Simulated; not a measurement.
Cohesive energy of some main-group and group-12 oxides

Method: PBE0 (PAW). References are measured values corrected to a static lattice.

Values in eV/atom.

```json
[
 {"solid": "rock-salt MgO", "reference": "5.2", "PBE0": "4.92", "error (eV/atom)": "-0.28"},
 {"solid": "rock-salt CaO", "reference": "5.53", "PBE0": "5.27", "error (eV/atom)": "-0.26"},
 {"solid": "wurtzite ZnO", "reference": "3.8†", "PBE0": "?", "error (eV/atom)": "?"},
 {"solid": "rock-salt SrO", "reference": "5.23", "PBE0": "4.92", "error (eV/atom)": "-0.31"},
 {"solid": "rock-salt BaO", "reference": "5.08", "PBE0": "4.81", "error (eV/atom)": "-0.27"},
 {"solid": "rock-salt CdO", "reference": "3.23†", "PBE0": "2.84", "error (eV/atom)": "-0.39"},
 {"solid": "antifluorite Li₂O", "reference": "4.06", "PBE0": "3.83", "error (eV/atom)": "-0.23"}
]
```

Task: Estimate the withheld PBE0 value.

Result: The errors of the other rows run from -0.39 eV/atom to -0.23 eV/atom, with a median of -0.28 eV/atom; carried to the reference 3.80 it gives 3.52 eV/atom. The run gives 3.49 eV/atom (-0.31 eV/atom); the row was picked among those where that median comes within half of the row's own error. Over these 7 solids the mean error is -0.29 eV/atom, the mean absolute error 0.29 eV/atom (median 0.28 eV/atom), and the worst case rock-salt CdO at -0.39 eV/atom (its reference is marked and can be at fault), while the 5 unmarked rows have a mean absolute error of 0.27 eV/atom; the value is too low in 7 of 7 cases.

All these references are brought to a static lattice.

Spin–orbit coupling is left out, also for the solids with elements from indium on (rock-salt BaO); its size isn't shown.

† marks references with one source in our tables, § those from which another value on file, of any temperature, differs by over 15 %.

Differences are worked out from the printed values.

Free atoms are spin-polarised, in the lowest state found; at levels without +SOC their spin–orbit coupling is left out. Each level is taken at its own relaxed cell. The program's density-functional and Hartree–Fock values are scalar-relativistic unless marked +SOC, with PAW data made under PBE.

The program's runs of these crystals have no spin polarisation.

Not in this set, of the main-group and group-12 oxides with a reference value in our tables and a result at some level: 4 for no value at PBE0 (not run, a failed fit, an unstable or unbound cell, or a value held back for tests). These can be a level's worst cases. At least 3 more with a reference value are held back for tests. Layered and molecular crystals are counted apart.

References as tabulated in Mejia-Rodriguez and Trickey (2018), arXiv:1807.09216. Worked out here from the CRC Handbook's enthalpies at 298 K, with a Debye model for the thermal and zero-point parts: CaO, ZnO, SrO, BaO, CdO, Li2O.

The program is a quantum-chemistry and plane-wave code.
